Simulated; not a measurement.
For rock-salt MgSe, RPBE (PAW) gives:

```
Item                        Result
------------------  --------------
lattice constant a         5.563 Å
cohesive energy       3.00 eV/atom
formation enthalpy  -1.172 eV/atom
```

Question: What does r²SCAN-D4 (PAW) give for the same quantities?

Answer: 
- lattice constant a: 5.451 Å (falls by 2.0 %)
- cohesive energy: 3.69 eV/atom (grows by 0.69 eV/atom)
- formation enthalpy: -1.493 eV/atom (moves by -0.321 eV/atom)

For comparison: lattice constant a 5.46 Å (measured, room temperature, not corrected to a static lattice; as tabulated in Lucero et al. (2012), arXiv:1111.4515); formation enthalpy -1.52 eV/atom (measured, 298 K, not corrected to a static lattice; as tabulated in Zhang et al. (2018), doi:10.1038/s41524-018-0065-z).

Changes are worked out from the printed values.

Unless a cell is named, each level is at its own relaxed cell (RPBE 21.52, r²SCAN-D4 20.24 Å³/atom).

Caveats: a distance lies near a switch of the dispersion term, which can move the cell (r²SCAN-D4); an element that serves as reference has a cell well above its measured volume (RPBE). The program's density-functional and Hartree–Fock values are scalar-relativistic unless marked +SOC, with PAW data made under PBE.
